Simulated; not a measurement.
Antifluorite Mg2Sn was calculated with r²SCAN50 (PAW).

Run with plane-wave cutoff 520 eV, 6×6×6 k mesh, Fermi–Dirac smearing 0.01 eV, scalar-relativistic PAW data made under PBE.

The cell has the measured lattice: a = 6.766 Å, b = 6.766 Å, c = 6.766 Å, α = 90.00°, β = 90.00°, γ = 90.00°.

Question: Give the computed band gap and smallest direct gap on the k points sampled.

Answer: 
band gap: 1.85 eV (on the SCF k mesh)
smallest direct gap on the k points sampled: 3.86 eV

Measured, for comparison: band gap 0.36 eV (temperature not stated, no zero-point or thermal correction, indirect, Γ–X; as tabulated in Ryu et al. (2019), arXiv:1905.06140).

Note: cell and atoms aren't relaxed at this level (pressure -1.1 GPa).

Spin–orbit coupling is not included.

Static lattice: no zero-point or thermal effects.

The result took around 70 core-seconds (rough).
